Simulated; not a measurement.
For black phosphorus, PBE-D4 (PAW) gives:

```
Quantity                            Result
---------------------------  -------------
equilibrium volume per atom  17.73 Å³/atom
cohesive energy               3.86 eV/atom
```

Problem. What does HSE06 (PAW) give for the same quantities?

Solution. 
- equilibrium volume per atom: 20.83 Å³/atom (grows by 17 %)
- cohesive energy: 3.34 eV/atom (drops by 0.52 eV/atom)

For comparison: equilibrium volume per atom 18.97 Å³/atom (measured, temperature not stated, no zero-point or thermal correction; as tabulated in Appalakondaiah et al. (2012), arXiv:1211.3512).

Changes are worked out from the printed values.

Unless a cell is named, each level is at its own relaxed cell (PBE-D4 17.72, HSE06 20.83 Å³/atom).

Caveats: the cell comes from a level without a dispersion term, which matters for the spacing of layers, chains or molecules (HSE06). The program's density-functional and Hartree–Fock values are scalar-relativistic unless marked +SOC, with PAW data made under PBE.
